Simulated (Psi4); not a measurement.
**CH3Cl (chloromethane): a chain of runs**

Aim: a geometry optimisation (B3LYP-D3(BJ)/cc-pVTZ), then vibrational wavenumbers, then the energy (MP2/cc-pVTZ) of CH3Cl (chloromethane). 

The calculation is run with Psi4 1.11.

**The experiment to reproduce.**

From NIST CCCBDB, for the gas: dipole moment 1.87 D.

How close the calculation comes is told below.

### 1 The structure to begin with

CH3Cl: 5 atoms, total charge 0, spin state singlet. SMILES: `CCl`. Geometry: relaxed at PBE0-D4/def2-TZVP. The run starts from this shape.

Bond lengths: C1–Cl2 1.773 Å, C1–H3 1.087 Å, C1–H4 1.088 Å, C1–H5 1.088 Å. Angles: Cl2–C1–H3 108.7°, Cl2–C1–H4 108.7°, Cl2–C1–H5 108.6°, H3–C1–H4 110.3°, H3–C1–H5 110.3°, H4–C1–H5 110.3°.

### 2 A structure relaxation at B3LYP-D3(BJ)/cc-pVTZ (density fitting) (run 1)

Input file ch3cl.xyz:

```xyz
5
CH3Cl
C     -0.120900     0.010000     0.051300
Cl     1.469400    -0.290800    -0.672500
H     -0.284800    -0.715400     0.844700
H     -0.880000    -0.097100    -0.720100
H     -0.133800     1.019700     0.455100
```

Input file job.py:

```python
import psi4

psi4.set_memory('1600 MB')
psi4.set_num_threads(1)
psi4.set_output_file('psi4.out', False)

with open('ch3cl.xyz') as f:
    atoms = ''.join(f.readlines()[2:])
molecule = psi4.geometry('0 1\n' + atoms + '')

options = {'geom_maxiter': 60}
psi4.set_options(options)

result = psi4.optimize('b3lyp-d3bj/cc-pVTZ', molecule=molecule)
print(f'total energy {result:.8f} hartree = {result * 27.211386:.5f} eV')
print(molecule.to_string(dtype='xyz', units='Angstrom'))
```

Launch:

```sh
$ python job.py
```

psi4.out:

```text
[...]
  Running in c1 symmetry.
[...]
  Nuclear repulsion =   51.538287153676670
[...]
  Multiplicity = 1
[...]
  Nalpha       = 13
  Nbeta        = 13
[...]
    Number of basis functions: 106
[...]
   @DF-RKS iter   1:  -500.00034791134436   -1.57258e-01   5.61501e-03 ADIIS/DIIS
[...]
   @DF-RKS iter   6:  -500.16831368050578   -1.47793e-12   3.64105e-09 DIIS
[...]
    Orbital Energies [Eh]
    ---------------------
    Doubly Occupied:
       1A   -101.547492     2A    -10.232623     3A     -9.453122
       4A     -7.216354     5A     -7.207103     6A     -7.207103
       7A     -0.850513     8A     -0.682445     9A     -0.454997
      10A     -0.454995    11A     -0.413734    12A     -0.300534
      13A     -0.300534
[...]
  @DF-RKS Final Energy:  -500.16831368050578
   => Energetics <=
    Nuclear Repulsion Energy =             51.0212968629471675
    One-Electron Energy =                -789.7602910454693301
    Two-Electron Energy =                 266.6123433443857493
    DFT Exchange-Correlation Energy =     -28.0378395689328066
    Empirical Dispersion Energy =          -0.0038232734365300
    VV10 Nonlocal Energy =                  0.0000000000000000
    Total Energy =                       -500.1683136805057757
[...]
 Multipole Moments:
 ------------------------------------------------------------------------------------
     Multipole            Electronic (a.u.)      Nuclear  (a.u.)        Total (a.u.)
 ------------------------------------------------------------------------------------
 L = 1.  Multiply by 2.5417464519 to convert [e a0] to [Debye]
 Dipole X            :          3.7464162           -4.4419650           -0.6955489
 Dipole Y            :         -0.7087819            0.8403733            0.1315914
 Dipole Z            :         -1.7050614            2.0216173            0.3165558
 Magnitude           :                                                    0.7754432
[...]
  -Total Gradient:
     Atom            X                  Y                   Z
    ------   -----------------  -----------------  -----------------
       1        0.000032701319    -0.000004286010    -0.000016302102
       2       -0.000002736537     0.000001093242     0.000000969826
       3       -0.000007730398    -0.000000771262     0.000005078875
       4       -0.000008346491     0.000000635527     0.000001964561
       5       -0.000006910806     0.000002199857     0.000004292913
[...]
    Final optimized geometry and variables:
    Molecular point group: c1
    Full point group: C1
    Geometry (in Angstrom), charge = 0, multiplicity = 1:
    C           -1.111025694365     0.210196142019     0.505646594764
    CL           0.503647590810    -0.095285423836    -0.229218655955
    H           -1.267442860619    -0.516469538658     1.295503198601
    H           -1.862480390077     0.101664458582    -0.268896484519
    H           -1.116518281733     1.218186836582     0.906024658044
[...]
```

On the terminal:

```text
Optimizer: Optimization complete!
total energy -500.16831368 hartree = -13610.27305 eV
5
0 1 CClH3
C                    -1.111025694365     0.210196142019     0.505646594764
Cl                    0.503647590810    -0.095285423836    -0.229218655955
H                    -1.267442860619    -0.516469538658     1.295503198601
H                    -1.862480390077     0.101664458582    -0.268896484519
H                    -1.116518281733     1.218186836582     0.906024658044
```

Wall time 35 s (1 thread of Intel Xeon Platinum 8259CL at 2.50GHz (Skylake/Cascade Lake), shared host); peak memory 0.72 GiB.

Step by step:

```tsv
step	energy from the first frame kept (eV)	largest force (eV/Å)
0	0.0000	0.5524
1	-0.0062	0.2212
2	-0.0069	0.1018
3	-0.0071	0.0320
4	-0.0072	0.0019
```

After the run. Bond lengths: C1–Cl2 1.800 Å, C1–H3 1.085 Å, C1–H4 1.085 Å, C1–H5 1.085 Å. Angles: Cl2–C1–H3 108.2°, Cl2–C1–H4 108.2°, Cl2–C1–H5 108.2°, H3–C1–H4 110.7°, H3–C1–H5 110.7°, H4–C1–H5 110.7°.

### 3 Vibrational wavenumbers at B3LYP-D3(BJ)/cc-pVTZ (density fitting) (run 2)

Input file ch3cl.sdf:

```

     RDKit          3D

  5  4  0  0  0  0  0  0  0  0999 V2000
   -0.1384    0.0134    0.0592 C   0  0  0  0  0  0  0  0  0  0  0  0
    1.4763   -0.2921   -0.6756 Cl  0  0  0  0  0  0  0  0  0  0  0  0
   -0.2948   -0.7133    0.8491 H   0  0  0  0  0  0  0  0  0  0  0  0
   -0.8899   -0.0952   -0.7153 H   0  0  0  0  0  0  0  0  0  0  0  0
   -0.1439    1.0214    0.4596 H   0  0  0  0  0  0  0  0  0  0  0  0
  2  1  1  0
  3  1  1  0
  4  1  1  0
  5  1  1  0
M  END
$$$$
```

Input file ch3cl.py:

```python
import psi4
from rdkit import Chem

psi4.set_memory(1600000000)
psi4.set_num_threads(1)
psi4.set_output_file('run.log', False)

rd = Chem.SDMolSupplier('ch3cl.sdf', removeHs=False, sanitize=False)[0]
xyz = rd.GetConformer().GetPositions()
atoms = '\n'.join(f'{a.GetSymbol()} {x:.4f} {y:.4f} {z:.4f}' for a, (x, y, z) in zip(rd.GetAtoms(), xyz))
m = psi4.geometry('0 1\n' + atoms + '')

psi4.set_options({
    'basis': 'cc-pVTZ',
    'reference': 'rks',
    't': 298.15,
    'rotational_symmetry_number': 3,
})

e = psi4.frequencies('B3LYP-D3BJ2B')
print(f'total energy {e:.8f} hartree = {e * 27.211386:.5f} eV')
for k, v in sorted(psi4.core.scalar_variables().items()):
    print(f'{k:45s} {v:18.10f}')
```

Launch:

```sh
$ python ch3cl.py
```

run.log, cut to the lines that bear on the results:

```text
[...]
  Running in c1 symmetry.
[...]
  Nuclear repulsion =   51.009839706146195
[...]
  Multiplicity = 1
[...]
  Nalpha       = 13
  Nbeta        = 13
[...]
    Number of basis functions: 106
[...]
   @DF-RKS iter   1:  -500.00089780072290   -1.85455e-01   5.60271e-03 DIIS/ADIIS
[...]
   @DF-RKS iter  10:  -500.16831098995624   -4.54747e-13   6.90444e-10 DIIS
[...]
  @DF-RKS Final Energy:  -500.16831098995624
   => Energetics <=
    Nuclear Repulsion Energy =             51.0284651637767368
    One-Electron Energy =                -789.7736795475705094
    Two-Electron Energy =                 266.6191313999232761
    DFT Exchange-Correlation Energy =     -28.0384046158593634
    Empirical Dispersion Energy =          -0.0038233902264307
    VV10 Nonlocal Energy =                  0.0000000000000000
    Total Energy =                       -500.1683109899562396
[...]
 Multipole Moments:
[...]
  -Total Gradient:
     Atom            X                  Y                   Z
    ------   -----------------  -----------------  -----------------
       1       -0.000443854446     0.000275727617    -0.000437078453
       2        0.000039785388     0.000029119331     0.000050716187
       3       -0.000063272615    -0.000117308047    -0.000061849235
       4        0.000501809989     0.000155560836     0.000761186586
       5       -0.000029492025    -0.000344337698    -0.000316208604
[...]
  ==> Harmonic Vibrational Analysis <==
[...]
  Freq [cm^-1]                 711.2108           1026.2496           1026.4841
[...]
  IR activ [km/mol]            26.6962              2.7121              2.7150
[...]
  Freq [cm^-1]                1377.7226           1483.6064           1483.6864
[...]
  IR activ [km/mol]            12.4658              5.9157              5.9234
[...]
  Freq [cm^-1]                3072.0314           3166.7617           3167.0789
[...]
  IR activ [km/mol]            23.2246              5.7207              5.7154
[...]
  Total E_0, Enthalpy at 0 [K]                                                         -500.13068949 [Eh]
[...]
  Total H, Enthalpy at  298.15 [K]                                                     -500.12671931 [Eh]
[...]
  Total G, Gibbs energy at  298.15 [K]                                                 -500.15332106 [Eh]
[...]
```

The script printed:

```text
total energy -500.16831304 hartree = -13610.27303 eV
B3LYP-D3(BJ) DISPERSION CORRECTION ENERGY          -0.0038232634
CURRENT ENERGY                                   -500.1683130410
CURRENT REFERENCE ENERGY                         -500.1683130410
DD SOLVATION ENERGY                                 0.0000000000
DFT FUNCTIONAL TOTAL ENERGY                      -500.1644897776
DFT TOTAL ENERGY                                 -500.1683130410
DFT VV10 ENERGY                                     0.0000000000
DFT XC ENERGY                                     -28.0378157945
DISPERSION CORRECTION ENERGY                       -0.0038232634
ENTHALPY                                         -500.1267193141
ENTHALPY CORRECTION                                 0.0415937269
FINDIF NUMBER                                      25.0000000000
GIBBS FREE ENERGY                                -500.1533210579
GIBBS FREE ENERGY CORRECTION                        0.0149919831
GRID ELECTRONS ALPHA                               12.9999994113
GRID ELECTRONS BETA                                12.9999994113
GRID ELECTRONS TOTAL                               25.9999988225
NUCLEAR REPULSION ENERGY                           51.0209352103
ONE-ELECTRON ENERGY                              -789.7595909484
PCM POLARIZATION ENERGY                             0.0000000000
PE ENERGY                                           0.0000000000
SCF ITERATION ENERGY                             -500.1683130410
SCF ITERATIONS                                     10.0000000000
SCF TOTAL ENERGY                                 -500.1683130410
THERMAL ENERGY                                   -500.1276634986
THERMAL ENERGY CORRECTION                           0.0406495424
TWO-ELECTRON ENERGY                               266.6119817550
ZERO K ENTHALPY                                  -500.1306894861
ZPVE                                                0.0376235549
```

Run time: 3.1 min. Hardware: 1 thread of Intel Xeon Platinum 8259CL at 2.50GHz (Skylake/Cascade Lake), shared host; peak memory 0.75 GiB.

### 4 The energy at MP2/cc-pVTZ (density fitting, density fitting for correlation) (run 3)

Input file run.py:

```python
import psi4

psi4.set_memory(1600000000)
psi4.set_num_threads(1)
psi4.core.set_output_file('output.dat', False)

geom = psi4.geometry("""
0 1
C
Cl 1 1.800143
H 1 1.084612 2 108.23696
H 1 1.084611 3 110.67654 2 118.45934
H 1 1.084609 4 110.67715 3 -123.08089
""")

psi4.set_options({
    'freeze_core': True,
})

energy_value = psi4.energy('mp2/cc-pVTZ')
print(f'mp2/cc-pVTZ energy: {energy_value:.10f} Eh')
for k, v in sorted(psi4.core.scalar_variables().items()):
    print(f'{k:45s} {v:18.10f}')
```

Launch:

```sh
$ python run.py
```

output.dat:

```text
[...]
  Running in c1 symmetry.
[...]
  Nuclear repulsion =   51.021302287790142
[...]
  Multiplicity = 1
[...]
  Nalpha       = 13
  Nbeta        = 13
[...]
    Number of basis functions: 106
[...]
   @DF-RHF iter   1:  -499.11712560825100   -4.11174e-01   2.04302e-03 DIIS/ADIIS
[...]
   @DF-RHF iter  10:  -499.14768035370639   -1.04023e-11   3.43255e-09 DIIS
[...]
    Orbital Energies [Eh]
    ---------------------
    Doubly Occupied:
       1A   -104.822204     2A    -11.291801     3A    -10.547132
       4A     -8.013950     5A     -8.012149     6A     -8.012149
       7A     -1.122000     8A     -0.916207     9A     -0.617506
      10A     -0.617504    11A     -0.540281    12A     -0.434632
      13A     -0.434632
[...]
  @DF-RHF Final Energy:  -499.14768035370639
   => Energetics <=
    Nuclear Repulsion Energy =             51.0213022877901423
    One-Electron Energy =                -789.5736750586029302
    Two-Electron Energy =                 239.4046924171063608
    Total Energy =                       -499.1476803537063915
[...]
 Multipole Moments:
 ------------------------------------------------------------------------------------
     Multipole            Electronic (a.u.)      Nuclear  (a.u.)        Total (a.u.)
 ------------------------------------------------------------------------------------
 L = 1.  Multiply by 2.5417464519 to convert [e a0] to [Debye]
 Dipole X            :          0.0000030           -0.0000031           -0.0000000
 Dipole Y            :         -0.0000071            0.0000079            0.0000008
 Dipole Z            :          4.0894830           -4.9521928           -0.8627098
 Magnitude           :                                                    0.8627098
[...]
```

On the terminal:

```text
mp2/cc-pVTZ energy: -499.5199357408 Eh
CURRENT CORRELATION ENERGY                         -0.3722553871
CURRENT ENERGY                                   -499.5199357408
CURRENT REFERENCE ENERGY                         -499.1476803537
CUSTOM SCS-MP2 CORRELATION ENERGY                  -0.3738797765
CUSTOM SCS-MP2 TOTAL ENERGY                      -499.5215601302
DD SOLVATION ENERGY                                 0.0000000000
HF KINETIC ENERGY                                 499.0742660366
HF POTENTIAL ENERGY                              -998.2219463904
HF TOTAL ENERGY                                  -499.1476803537
HF VIRIAL RATIO                                     2.0001471010
MP2 CORRELATION ENERGY                             -0.3722553871
MP2 DOUBLES ENERGY                                 -0.3722553871
MP2 OPPOSITE-SPIN CORRELATION ENERGY               -0.2882245933
MP2 SAME-SPIN CORRELATION ENERGY                   -0.0840307938
MP2 SINGLES ENERGY                                 -0.0000000000
MP2 TOTAL ENERGY                                 -499.5199357408
NUCLEAR REPULSION ENERGY                           51.0213022878
ONE-ELECTRON ENERGY                              -789.5736750586
PCM POLARIZATION ENERGY                             0.0000000000
PE ENERGY                                           0.0000000000
SCF ITERATION ENERGY                             -499.1476803537
SCF ITERATIONS                                     10.0000000000
SCF TOTAL ENERGY                                 -499.1476803537
SCS-MP2 CORRELATION ENERGY                         -0.3738797765
SCS-MP2 TOTAL ENERGY                             -499.5215601302
TWO-ELECTRON ENERGY                               239.4046924171
```

Run time: 3.3 s. Hardware: 1 thread of Intel Xeon Platinum 8259CL at 2.50GHz (Skylake/Cascade Lake), shared host; peak memory 0.31 GiB.

### 5 Summary of results

| quantity | value |
| --- | --- |
| run 1, B3LYP-D3(BJ)/cc-pVTZ: total energy at the end | -500.16831 Eh |
| run 1, B3LYP-D3(BJ)/cc-pVTZ: dipole moment | 1.97 D |
| run 1, B3LYP-D3(BJ)/cc-pVTZ: HOMO energy | -8.18 eV |
| run 1, B3LYP-D3(BJ)/cc-pVTZ: LUMO energy | 0.26 eV |
| run 1, B3LYP-D3(BJ)/cc-pVTZ: HOMO–LUMO gap | 8.44 eV |
| run 1, B3LYP-D3(BJ)/cc-pVTZ: dispersion energy | -10.04 kJ/mol |
| run 2, B3LYP-D3(BJ)/cc-pVTZ: lowest harmonic wavenumber | 711 cm⁻¹ |
| run 2, B3LYP-D3(BJ)/cc-pVTZ: highest harmonic wavenumber | 3167 cm⁻¹ |
| run 2, B3LYP-D3(BJ)/cc-pVTZ: zero-point energy | 98.8 kJ/mol |
| run 2, B3LYP-D3(BJ)/cc-pVTZ: ideal-gas entropy at 298.15 K (symmetry number 3 as used) | 56.0 cal/(mol K) |
| run 3, MP2/cc-pVTZ: total energy | -499.51994 Eh |
| run 3, MP2/cc-pVTZ: HOMO energy (Hartree–Fock orbitals) | -11.83 eV |
| run 3, MP2/cc-pVTZ: LUMO energy (Hartree–Fock orbitals) | 3.56 eV |
| run 3, MP2/cc-pVTZ: HOMO–LUMO gap (Hartree–Fock orbitals) | 15.39 eV |
| run 3, MP2/cc-pVTZ: correlation energy (6 core orbitals frozen) | -372.3 mEh |

The optimisation (run 1, B3LYP-D3(BJ)/cc-pVTZ) took 5 steps and changed the energy by -0.007 eV. All 9 modes (run 2, B3LYP-D3(BJ)/cc-pVTZ) are real, so the shape is a minimum at this level. At B3LYP-D3(BJ)/cc-pVTZ: Experiment gives 1.87 D for the dipole moment (NIST CCCBDB), so the computed value is 0.10 D (5 %) too high.
